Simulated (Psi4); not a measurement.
# HF/3-21G run of C2H3FO (acetyl fluoride)

What is the vertical singlet–triplet gap of C2H3FO (acetyl fluoride) at HF/3-21G? 

The calculation is run with Psi4 1.11.

**Experimental background.**

From NIST CCCBDB, for the gas: dipole moment 2.96 D.

The runs below are set against these values where they give the same quantity.

## Step 1: The structure to begin with

C2H3FO has 7 atoms, charge 0, and is taken as a singlet. SMILES: `CC(=O)F`. The coordinates come from a PBE0-D4/def2-TZVP relaxation.

Bond lengths: C1–C2 1.488 Å, C2–O3 1.179 Å, C2–F4 1.351 Å, C1–H5 1.087 Å, C1–H6 1.092 Å, C1–H7 1.092 Å. Angles: C1–C2–O3 129.2°, C1–C2–F4 110.5°, O3–C2–F4 120.2°, C2–C1–H5 109.9°, C2–C1–H6 109.4°, C2–C1–H7 109.4°, H5–C1–H6 110.4°, H5–C1–H7 110.4°, H6–C1–H7 107.3°.

## Step 2: Energy and forces at HF/3-21G

calc.in

```
memory 1600 MB

molecule m {
  0 1
  C      0.91710299     0.02844038     0.83835810
  C     -1.31315179    -0.06491209    -0.87037006
  O     -3.46842223    -0.31310872    -0.36239278
  F     -0.58711901     0.18449396    -3.30588688
  H      0.31240952    -0.17366583     2.79048298
  H      2.23110515    -1.47992012     0.33416027
  H      1.90807537     1.81869132     0.57562947
  units au
  symmetry c1
}

set {
  basis 3-21G
  reference rhf
  puream true
  e_convergence 1e-09
  d_convergence 1e-08
  scf_type pk
}

e_tot, wfn = gradient('hf', return_wfn=True)
oeprop(wfn, 'QUADRUPOLE', 'WIBERG_LOWDIN_INDICES', 'MAYER_INDICES')
print_variables()
```

Started as:

```sh
$ psi4 -i calc.in -o calc.out -n 1
```

calc.out:

```text
[...]
  Running in c1 symmetry.
[...]
  Nuclear repulsion =  119.233300925692618
[...]
  Multiplicity = 1
[...]
  Nalpha       = 16
  Nbeta        = 16
[...]
    Number of basis functions: 42
[...]
   @RHF iter   1:  -250.28506657472090   -6.57919e-01   1.20098e-02 ADIIS/DIIS
[...]
   @RHF iter  12:  -250.40629797947759   -1.96110e-12   6.31762e-09 DIIS
[...]
    Orbital Energies [Eh]
    ---------------------
    Doubly Occupied:
       1A    -26.187705     2A    -20.489816     3A    -11.376621
       4A    -11.208941     5A     -1.640557     6A     -1.450751
       7A     -1.056055     8A     -0.822825     9A     -0.728937
      10A     -0.712836    11A     -0.705804    12A     -0.610531
      13A     -0.605350    14A     -0.581140    15A     -0.518274
      16A     -0.478330
[...]
  @RHF Final Energy:  -250.40629797947759
   => Energetics <=
    Nuclear Repulsion Energy =            119.2333009256926175
    One-Electron Energy =                -580.9302527742230495
    Two-Electron Energy =                 211.2906538690528464
    Total Energy =                       -250.4062979794775856
[...]
  -Total Gradient:
     Atom            X                  Y                   Z
    ------   -----------------  -----------------  -----------------
       1       -0.007567910747    -0.000412437790    -0.004521903020
       2       -0.005551299588    -0.000200201535    -0.004815513779
       3        0.010332832562     0.001088951264    -0.001013986313
       4       -0.001695523972    -0.000652393538     0.006675752862
       5       -0.002206173240    -0.000721195243     0.006912382503
       6        0.003796463159    -0.004200478130    -0.001959264045
       7        0.002891611827     0.005097754971    -0.001277468205
[...]
 Multipole Moments:
 ------------------------------------------------------------------------------------
     Multipole            Electronic (a.u.)      Nuclear  (a.u.)        Total (a.u.)
 ------------------------------------------------------------------------------------
 L = 1.  Multiply by 2.5417464519 to convert [e a0] to [Debye]
 Dipole X            :         -2.4437921            3.5622939            1.1185018
 Dipole Y            :          0.0464959            0.0173810            0.0638769
 Dipole Z            :         -3.9050250            4.5284685            0.6234435
 Magnitude           :                                                    1.2821108
 L = 2.  Multiply by 1.3450342976 to convert [e a0^2] to [Debye ang]
 Quadrupole XX       :       -112.3386979           93.9010619          -18.4376360
 Quadrupole XY       :         -8.0236991            7.6281714           -0.3955277
[...]
```

Run time: 1.3 s. Hardware: 1 thread of Intel Xeon 6975P-C (Granite Rapids), shared host; peak memory 0.19 GiB.

## Step 3: The triplet: a single-point energy at UHF/3-21G

input.inp

```
memory 1600 MB

molecule mol {
  0 3
  C
  C 1 R2
  O 2 R3 1 A3
  F 2 R4 3 A4 1 D4
  H 1 R5 2 A5 3 D5
  H 1 R6 5 A6 2 D6
  H 1 R7 5 A7 6 D7

  R2 = 1.487591
  R3 = 1.179108
  A3 = 129.23661
  R4 = 1.351327
  A4 = 120.21988
  D4 = -179.99686
  R5 = 1.086721
  A5 = 109.93339
  D5 = 0.00208
  R6 = 1.091693
  A6 = 110.35991
  D6 = -120.7854
  R7 = 1.091703
  A7 = 110.35909
  D7 = -118.42866
  symmetry c1
  no_reorient
  no_com
}

set basis 3-21G
set reference uhf
set puream true
set e_convergence 1e-09
set d_convergence 1e-08
set scf_type pk
set maxiter 100

e, wfn = energy('scf', return_wfn=True)
oeprop(wfn, 'DIPOLE', 'LOWDIN_CHARGES', 'MAYER_INDICES', title='SCF')
```

Started as:

```sh
$ psi4 -i input.inp -o input.out -n 1
```

input.out:

```text
[...]
  Running in c1 symmetry.
[...]
  Nuclear repulsion =  119.233290192534483
[...]
  Multiplicity = 3
[...]
  Nalpha       = 17
  Nbeta        = 15
[...]
    Number of basis functions: 42
[...]
   @UHF iter   1:  -250.13983511295586   -5.12689e-01   7.95746e-03 ADIIS/DIIS
[...]
   @UHF iter  18:  -250.24613056409981   -6.82121e-13   5.21616e-09 DIIS
[...]
   @S^2 Observed:                2.012278953E+00
[...]
    Orbital Energies [Eh]
    ---------------------
    Alpha Occupied:
       1A    -26.174899     2A    -20.582528     3A    -11.279852
       4A    -11.197631     5A     -1.639196     6A     -1.547343
       7A     -1.041668     8A     -0.848435     9A     -0.783288
      10A     -0.772147    11A     -0.740248    12A     -0.654938
      13A     -0.634029    14A     -0.587791    15A     -0.583553
      16A     -0.551190    17A     -0.270957
    Alpha Virtual:
      18A      0.279527    19A      0.313449    20A      0.333376
      21A      0.378610    22A      0.483066    23A      0.556902
      24A      0.877499    25A      0.956985    26A      0.992585
[...]
  @UHF Final Energy:  -250.24613056409981
   => Energetics <=
    Nuclear Repulsion Energy =            119.2332901925344828
    One-Electron Energy =                -580.8040117336473713
    Two-Electron Energy =                 211.3245909770130879
    Total Energy =                       -250.2461305640998148
  UHF NO Occupations:
  HONO-2 :   15  A 1.9973194
  HONO-1 :   16  A 1.0000000
[...]
 Multipole Moments:
 ------------------------------------------------------------------------------------
     Multipole            Electronic (a.u.)      Nuclear  (a.u.)        Total (a.u.)
 ------------------------------------------------------------------------------------
 L = 1.  Multiply by 2.5417464519 to convert [e a0] to [Debye]
 Dipole X            :          0.0000823           -0.0000884           -0.0000061
 Dipole Y            :          1.1574614           -1.4380426           -0.2805812
 Dipole Z            :          4.8928174           -5.5793643           -0.6865470
 Magnitude           :                                                    0.7416687
[...]
```

It took 1.3 s on 1 thread of Intel Xeon 6975P-C (Granite Rapids), shared host; peak memory 0.19 GiB.

## Step 4: Summary of results

Level: HF/3-21G.

| quantity | value |
| --- | --- |
| singlet: total energy | -250.40630 Eh |
| singlet: dipole moment | 3.26 D |
| singlet: HOMO energy | -13.02 eV |
| singlet: LUMO energy | 4.42 eV |
| singlet: HOMO–LUMO gap | 17.44 eV |
| singlet: largest force on an atom | 0.537 eV/Å |
| triplet: total energy | -250.24613 Eh |
| triplet: dipole moment | 1.89 D |
| triplet: HOMO energy (highest over α and β) | -7.37 eV |
| triplet: LUMO energy (lowest over α and β) | 1.12 eV |
| triplet: ⟨S²⟩ | 2.012 |
| vertical energy of the triplet above the singlet | 4.358 eV |

In words: At this shape the triplet lies 4.36 eV (101 kcal/mol) above the singlet. The largest force (singlet) is 0.54 eV/Å: the shape isn't a stationary point for this species at this level. At HF/3-21G: Experiment gives 2.96 D for the dipole moment (NIST CCCBDB), so the computed value is 0.30 D (10 %) too high.
